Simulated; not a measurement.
**CO (singlet): one geometry, many settings**

What do other methods and options give for CO (singlet) at this geometry, and how long do they take?

The runs use an electronic-structure code, Gaussian basis; the settings change from run to run.

## 1. What is computed

The geometry is a PBE0/def2-TZVP stationary point (not a proven minimum).

2 atoms, charge 0, spin multiplicity 1.

Atoms are counted from 1 here; the program's logs count them from 0.

Bond lengths: O1–C2 1.123 Å.

Coordinates:

```
O     0.00000    0.00000    0.00000
C     0.00000    0.00000    1.12339
```

## 2. MRCISD+Q(relaxed)(6,3)/6-31G

Input file in.yaml:

```yaml
crystal:
  periodic: [false, false, false]
  atoms:
    - {symbol: O, position_ang: [0.000000, 0.000000, 0.000000]}
    - {symbol: C, position_ang: [0.000000, 0.000000, 1.123387]}
basis:
  gaussian: {orbitals: 6-31G, point_charges: [{charge: 1.00, position_ang: [3.737, -0.926, 0.386]}]}
correlation: {method: fic_mrcisd_q_relaxed, electrons: all, active_space: {window: {electrons: 6, orbitals: 3}}}
```

Started as:

```sh
$ dft run in.yaml --threads 1 --pin off --events-out ev --progress --plain --max-ram 2176MiB
```

The program printed (excerpt; [...] marks lines left out):

```text
Functional definition: HF
  name "HF"
  cite "Fock, Z. Phys. 61, 126 (1930) doi:10.1007/BF01340294"
  parent pbe
[...]
205 factors; integrals over basis functions are off by at most 1.3e-4 eV
[...]
mean field -3065.79249766 eV, -112.6657962204 hartree, gradient 2.9e-6 eV, S^2 0.000000; 0 other end points of the search recorded, 0 dependent functions left out
reference -3065.79249766 eV, -112.6657962204 hartree; 7, 7 occupied and 11, 11 virtual orbitals, 205 factors
state -3065.79249766 eV, -112.6657962204 hartree
contracted CI cycle   1: correlation 0.00000000 eV, 0.0000000000 hartree, residual 2.25e1 eV
contracted CI cycle   2: correlation -4.97646119 eV, -0.1828815755 hartree, residual 4.15e0 eV
contracted CI cycle   3: correlation -5.28567437 eV, -0.1942449502 hartree, residual 1.58e0 eV
contracted CI cycle   4: correlation -5.32234341 eV, -0.1955925127 hartree, residual 5.37e-1 eV
contracted CI cycle   5: correlation -5.32748467 eV, -0.1957814507 hartree, residual 1.91e-1 eV
contracted CI cycle   6: correlation -5.32806680 eV, -0.1958028433 hartree, residual 5.47e-2 eV
contracted CI cycle   7: correlation -5.32810938 eV, -0.1958044081 hartree, residual 1.46e-2 eV
contracted CI cycle   8: correlation -5.32811206 eV, -0.1958045068 hartree, residual 3.77e-3 eV
contracted CI cycle   9: correlation -5.32811227 eV, -0.1958045144 hartree, residual 1.20e-3 eV
state -3065.79249766 eV, -112.6657962204 hartree; corrected -3071.54291861 eV, -112.8771202924 hartree
WARN: 3 active orbitals are nearly empty or full. The corrections depend on them more than the energy does, and are more stable in an active space without them
Total energy: -3071.54291861 eV, -112.8771202924 hartree
```

It took 0.27 s on 1 thread of Intel Xeon Platinum 8375C at 2.90GHz, shared host.

From the report: 1 determinant; active occupations 2.00, 2.00, 2.00. The report marks this result as in doubt.

## 3. MRCISD+Q(relaxed)(2,9)/6-31G

Input file in.yaml:

```yaml
crystal:
  periodic: [false, false, false]
  atoms:
    - {symbol: O, position_ang: [0.000000, 0.000000, 0.000000]}
    - {symbol: C, position_ang: [0.000000, 0.000000, 1.123387]}
basis:
  gaussian: {orbitals: 6-31G}
correlation: {method: fic_mrcisd_q_relaxed, electrons: outside_noble_gas, active_space: {window: {electrons: 2, orbitals: 9}}}
```

Same command.

The program printed (excerpt; [...] marks lines left out):

```text
Functional definition: HF
  name "HF"
  cite "Fock, Z. Phys. 61, 126 (1930) doi:10.1007/BF01340294"
  parent pbe
[...]
205 factors; integrals over basis functions are off by at most 1.3e-4 eV
[...]
mean field -3065.82765216 eV, -112.6670881242 hartree, gradient 2.7e-6 eV, S^2 0.000000; 0 other end points of the search recorded, 0 dependent functions left out
reference -3065.82765216 eV, -112.6670881242 hartree; 7, 7 occupied and 11, 11 virtual orbitals, 205 factors
state -3066.59553813 eV, -112.6953074133 hartree
contracted CI cycle   1: correlation 0.00000000 eV, 0.0000000000 hartree, residual 2.00e1 eV
contracted CI cycle   2: correlation -4.17859575 eV, -0.1535605615 hartree, residual 4.98e0 eV
contracted CI cycle   3: correlation -4.56317918 eV, -0.1676937418 hartree, residual 2.17e0 eV
contracted CI cycle   4: correlation -4.64814953 eV, -0.1708163446 hartree, residual 1.02e0 eV
[...]
contracted CI cycle   4: correlation -4.75949573 eV, -0.1749082420 hartree, residual 4.94e-1 eV
contracted CI cycle   5: correlation -4.76362739 eV, -0.1750600778 hartree, residual 1.74e-1 eV
contracted CI cycle   6: correlation -4.76408964 eV, -0.1750770650 hartree, residual 5.64e-2 eV
contracted CI cycle   7: correlation -4.76413676 eV, -0.1750787967 hartree, residual 1.96e-2 eV
contracted CI cycle   8: correlation -4.76414250 eV, -0.1750790076 hartree, residual 5.95e-3 eV
contracted CI cycle   9: correlation -4.76414301 eV, -0.1750790264 hartree, residual 1.53e-3 eV
contracted CI cycle  10: correlation -4.76414305 eV, -0.1750790277 hartree, residual 3.96e-4 eV
state -3066.46719039 eV, -112.6905907207 hartree; corrected -3071.55710499 eV, -112.8776416323 hartree
state -3066.59553813 eV, -112.6953074133 hartree; corrected -3071.60435242 eV, -112.8793779432 hartree
WARN: 3 active orbitals are nearly empty or full. The corrections depend on them more than the energy does, and are more stable in an active space without them
Total energy: -3071.60435242 eV, -112.8793779432 hartree
```

Wall time 7 s (1 thread of Intel Xeon Platinum 8375C at 2.90GHz, shared host); peak memory 0.38 GiB.

From the report: 41 determinants; active occupations 1.95, 0.04, 0.00, 0.00, 0.00, 0.00, 0.00, 0.00, 0.00. The report marks this result as in doubt.

## 4. CCSD on UHF/6-31G*

Input file in.yaml:

```yaml
crystal:
  periodic: [false, false, false]
  atoms:
    - {symbol: O, position_ang: [0.000000, 0.000000, 0.000000]}
    - {symbol: C, position_ang: [0.000000, 0.000000, 1.123387]}
basis:
  gaussian: {orbitals: "6-31G*"}
magnetization: {spin_polarized: true, initial_magnetization: 0}
correlation: {method: ccsd, electrons: outside_noble_gas}
output: {forces: true}
```

Launched as before.

The program printed (excerpt; [...] marks lines left out):

```text
Functional definition: HF
  name "HF"
  cite "Fock, Z. Phys. 61, 126 (1930) doi:10.1007/BF01340294"
  parent pbe
[...]
272 factors; integrals over basis functions are off by at most 4.6e-4 eV
[...]
mean field -3067.74709283 eV, -112.7376262679 hartree, gradient 1.9e-6 eV, S^2 0.000000; 0 other end points of the search recorded, 0 dependent functions left out
2 core orbitals not correlated: weight in the atoms' cores, before any rotation towards them, 1.000 or more for the frozen orbitals, at most 0.000 for the correlated occupied ones
reference -3067.74709283 eV, -112.7376262679 hartree; 5, 5 occupied and 23, 23 virtual orbitals, 272 factors
second order -7.67012370 eV of doubles, -0.00000000 eV of singles
cycle   1  -7.50005037 eV  change    1.7e-1 eV  update   9.2e-2
[...]
cycle   9  -7.85569970 eV  change    3.9e-6 eV  update   1.5e-6
[...]
Total energy: -3075.60279253 eV, -113.0263179070 hartree
Atom 0 at     0.000000     0.000000     0.000000 Å, force     0.000000     0.000000    -2.472702 eV/Å
Atom 1 at     0.000000     0.000000     1.123387 Å, force     0.000000    -0.000000     2.472702 eV/Å
Dipole moment:    -0.000000     0.000000    -0.007758 e Å
```

Run time: 0.78 s. Hardware: 1 thread of Intel Xeon Platinum 8375C at 2.90GHz, shared host.

From the report: ⟨S²⟩ of the determinant 0.000 (pure singlet: 0.00); correlation -7.8557 eV; T1 0.019; largest double amplitude 0.08.

## 5. HF/x2c-TZVPPall

Input file in.yaml:

```yaml
crystal:
  periodic: [false, false, false]
  atoms:
    - {symbol: O, position_ang: [0.000000, 0.000000, 0.000000]}
    - {symbol: C, position_ang: [0.000000, 0.000000, 1.123387]}
basis:
  gaussian: {orbitals: x2c-TZVPPall}
magnetization: {spin_polarized: false}
hamiltonian: {xc: hf}
scf: {lower_state_search: off}
output: {orbitals: {seedname: orbitals}}
```

Same command.

The program printed:

```text
Functional definition: HF
  name "HF"
  cite "Fock, Z. Phys. 61, 126 (1930) doi:10.1007/BF01340294"
  parent pbe
  exchange = exact_x
  correlation = 0
these checks for a lower state are left out or cut short: stability, starts, cluster_reference, orbital_swaps, neighbouring_geometries, increment
415 factors; their error is unknown
mean field evaluation 1: about -3069.6322 eV, gradient 2.6e1 eV
mean field evaluation 2: about -3070.0806 eV, gradient 2.2e1 eV
mean field evaluation 4: about -3070.8352 eV, gradient 1.5e-1 eV
mean field evaluation 8: about -3070.8845 eV, gradient 5.2e-1 eV
mean field -3070.88473281 eV, -112.8529324103 hartree, gradient 3.7e-6 eV, S^2 0.000000; 0 other end points of the search recorded, 0 dependent functions left out
reference -3070.88473281 eV, -112.8529324103 hartree; 7, 7 occupied and 55, 55 virtual orbitals, 415 factors
Total energy: -3070.88473281 eV, -112.8529324103 hartree
Relativity: scalar
Checks for a lower state left out: stability, starts, cluster_reference, orbital_swaps, neighbouring_geometries, increment
```

It took 0.18 s on 1 thread of Intel Xeon Platinum 8375C at 2.90GHz, shared host.

## 6. CCSDT(Q) on RHF/def2-SVPD

Input file in.yaml:

```yaml
crystal:
  periodic: [false, false, false]
  atoms:
    - {symbol: O, position_ang: [0.000000, 0.000000, 0.000000]}
    - {symbol: C, position_ang: [0.000000, 0.000000, 1.123387]}
basis:
  gaussian: {orbitals: def2-SVPD}
magnetization: {spin_polarized: false}
correlation: {method: ccsdt_q, electrons: outside_noble_gas, diis_vectors: 2}
output: {forces: true}
```

The command is unchanged.

The program printed (excerpt; [...] marks lines left out):

```text
Functional definition: HF
  name "HF"
  cite "Fock, Z. Phys. 61, 126 (1930) doi:10.1007/BF01340294"
  parent pbe
[...]
680 factors; integrals over basis functions are off by at most 1.5e-7 eV
[...]
mean field -3065.41099259 eV, -112.6517761673 hartree, gradient 1.0e-6 eV, S^2 0.000000; 0 other end points of the search recorded, 0 dependent functions left out
2 core orbitals not correlated: weight in the atoms' cores, before any rotation towards them, 1.000 or more for the frozen orbitals, at most 0.000 for the correlated occupied ones
reference -3065.41099259 eV, -112.6517761673 hartree; 5, 5 occupied and 36, 36 virtual orbitals, 680 factors
second order -8.04468187 eV of doubles, -0.00000000 eV of singles
cycle   1  -7.86092968 eV  change    1.8e-1 eV  update   1.1e-1
[...]
cycle  15  -8.57625801 eV  change    4.4e-8 eV  update   5.6e-7
perturbative correction -0.03011785 eV, -0.0011068105 hartree
[...]
Total energy: -3074.01736844 eV, -112.9680546465 hartree
Atom 0 at     0.000000     0.000000     0.000000 Å, force    -0.000000     0.000000    -2.365242 eV/Å
Atom 1 at     0.000000     0.000000     1.123387 Å, force     0.000000    -0.000000     2.365242 eV/Å
Dipole moment:     0.000000     0.000000    -0.038053 e Å
```

Wall time 81 s (1 thread of Intel Xeon Platinum 8375C at 2.90GHz, shared host); peak memory 0.91 GiB.

From the report: correlation -8.6064 eV; T1 0.018; largest double amplitude 0.06.

## 7. The runs in one table

 † marks a result that the program doubts.

| level | correlated | functions | energy (eV) | time |
| --- | --- | --- | --- | --- |
| MRCISD+Q(relaxed)(6,3)/6-31G (beside a point charge) † | all | 18 | -3071.5429 | 0.27 s |
| MRCISD+Q(relaxed)(2,9)/6-31G † | outside noble gas | 18 | -3071.6044 | 7 s |
| CCSD on UHF/6-31G* | outside noble gas | 30 | -3075.6028 | 0.78 s |
| HF/x2c-TZVPPall |  | 62 | -3070.8847 | 0.18 s |
| CCSDT(Q) on RHF/def2-SVPD | outside noble gas | 43 | -3074.0174 | 81 s |

## 8. What came out

```
quantity                            value
    runs                                5
quickest          HF/x2c-TZVPPall, 0.18 s
 slowest  CCSDT(Q) on RHF/def2-SVPD, 81 s
```

In words: Total energies in different bases, with other cores or another treatment of relativity can't be set against each other. CCSDT(Q) on RHF/def2-SVPD took 450 times as long as HF/x2c-TZVPPall; the jobs differ in more than the method.
